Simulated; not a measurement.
# NH₃F (doublet): trial inputs and their diagnosis at distance N1–H4 along a hydrogen transfer = 1.422 Å

1 input is run for NH₃F (doublet) as typed; the log has to tell whether the result can be used and what must change.

The runs use an electronic-structure code, Gaussian basis; the settings change from run to run.

## 1. What is computed

The geometry derives from fragments relaxed apart (PBE0/def2-TZVP) and kept rigid, so it is no stationary point. A hydrogen atom is moved between rigid fragments.

5 atoms, charge 0, spin multiplicity 2.

Atoms are counted from 1 here; the program's logs count them from 0.

Bond lengths: N1–H2 1.012 Å, N1–H3 1.012 Å, H4–F5 1.064 Å. Angles: H2–N1–H3 107.1°.

## 2. Attempt 1

Contents of in.yaml:

```yaml
crystal:
  periodic: [false, false, false]
  atoms:
    - {symbol: N, position_ang: [-1.334040, -0.015822, -0.024626]}
    - {symbol: H, position_ang: [-1.631320, 0.952012, -0.024625]}
    - {symbol: H, position_ang: [-1.631320, -0.418121, 0.855634]}
    - {symbol: H, position_ang: [0.087960, -0.015821, -0.024626]}
    - {symbol: F, position_ang: [1.151960, -0.015821, -0.024626]}
basis:
  gaussian: {orbitals: cc-pVDZ}
magnetization: {spin_polarized: false, initial_magnetization: 1}
correlation: {method: sc_nevpt2, electrons: valence, active_space: {window: {electrons: 1, orbitals: 4}}}
output: {forces: true}
```

On the command line:

```sh
dft run in.yaml --threads 1 --pin off --events-out ev --progress --plain --max-ram 2393MiB
```

What it wrote:

```text
Functional definition: HF
  name "HF"
  cite "Fock, Z. Phys. 61, 126 (1930) doi:10.1007/BF01340294"
  parent pbe
  exchange = exact_x
  correlation = 0
393 factors; integrals over basis functions are off by at most 1.7e-3 eV
mean field evaluation 1: about -4231.5612 eV, gradient 2.8e1 eV
mean field evaluation 2: about -4231.5849 eV, gradient 2.8e1 eV
mean field evaluation 4: about -4233.1612 eV, gradient 2.2e0 eV
mean field evaluation 8: about -4233.1874 eV, gradient 2.3e-1 eV
mean field evaluation 16: about -4233.1885 eV, gradient 2.5e-6 eV
mean field evaluation 32: about -4233.0967 eV, gradient 1.6e0 eV
mean field -4233.18847248 eV, -155.5668070054 hartree, gradient 2.5e-6 eV, S^2 0.750000; 2 other end points of the search recorded, 0 dependent functions left out
reference -4233.18847248 eV, -155.5668070054 hartree; 10, 9 occupied and 33, 34 virtual orbitals, 393 factors
state -4233.18847248 eV, -155.5668070054 hartree
state -4233.18847248 eV, -155.5668070054 hartree; corrected -4242.96284140 eV, -155.9260084379 hartree
WARN: 3 active orbitals are nearly empty or full. The corrections depend on them more than the energy does, and are more stable in an active space without them
the calculation of the forces begins
Error: an active orbital is full or empty, and SC-NEVPT2 has no forces then: leave it out of the active space
```

Wall time 1.3 s (1 thread of Arm Neoverse V1, shared host).

What is wrong: The run stopped with an error. It says: «an active orbital is full or empty, and SC-NEVPT2 has no forces then: leave it out of the active space». Cure: drop the forces, or choose an active space whose orbitals are all partly filled.

## 3. Summary

```tsv
attempt	level	ended	cause	time
1	NEVPT2(1,4)/cc-pVDZ	stopped by an error	an active orbital is full or empty, and SC-NEVPT2 has no forces then: leave it out of the active space	1.3 s
```

1 stopped by an error.
